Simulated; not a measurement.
Results of r²SCAN0 (plane waves, PAW) for zinc-blende MgTe (metastable phase).

Numerical settings: plane-wave cutoff 520 eV, 8×8×8 k mesh, Fermi–Dirac smearing 0.01 eV, scalar-relativistic PAW data made under PBE.

The cell is scaled about its equilibrium volume:

| V (Å³/atom) | P (GPa) | direct gap at Γ (eV) |
|---|---|---|
| 31.724 | 2.24 | 4.619 |
| 32.559 | 1.05 | 4.481 |
| 33.531 | -0.15 | 4.328 |
| 34.229 | -0.91 | 4.224 |
| 35.064 | -1.72 | 4.103 |

A straight line through the gaps at Γ against ln V gives a volume deformation potential dE_g(Γ)/d ln V of -5.2 eV: the gap at Γ widens under compression.

Measured, for comparison: band gap 3.67 eV (2 K, zero-point motion not removed; as tabulated in arXiv:1206.3780).

Spin–orbit coupling is not included; with these elements it can move the gap by several tenths of an eV or more.
